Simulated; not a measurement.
For chalcopyrite CdSnP2, rVV10 (plane waves, PAW) gives:

| Quantity | Result |
|---|---|
| lattice constant a | 6.000 Å |
| c axis length | 11.768 Å |
| bulk modulus B0 | 56.5 GPa |
| band gap | 0.05 eV |

**Question.** What does r²SCAN-D4 (plane waves, PAW) give for the same quantities?

**Answer.** 
- lattice constant a: 5.911 Å (drops by 1.5 %)
- lattice parameter c: 11.557 Å (falls by 1.8 %)
- bulk modulus: 67.0 GPa (grows by 19 %)
- band gap: 0.84 eV (goes up by 0.79 eV)

For comparison: band gap 1.17 eV (measured, temperature not stated, no zero-point or thermal correction, direct or pseudo-direct at Γ; as tabulated in Ghosh et al. (2024), arXiv:2401.16805).

Changes are worked out from the printed values.

Unless a cell is named, each level is at its own relaxed cell (rVV10 26.48, r²SCAN-D4 25.24 Å³/atom).

Spin–orbit coupling is included only where a level's name says +SOC; with heavier elements it mostly lowers gaps and can invert bands. Density-functional gaps are differences of (generalised) Kohn–Sham levels.

Caveats: the relaxation could not lower the start's symmetry, so the cell can be a saddle point above a distorted one (rVV10, r²SCAN-D4). The program's density-functional and Hartree–Fock values are scalar-relativistic unless marked +SOC, with PAW data made under PBE.

The program is a code for electronic structure.
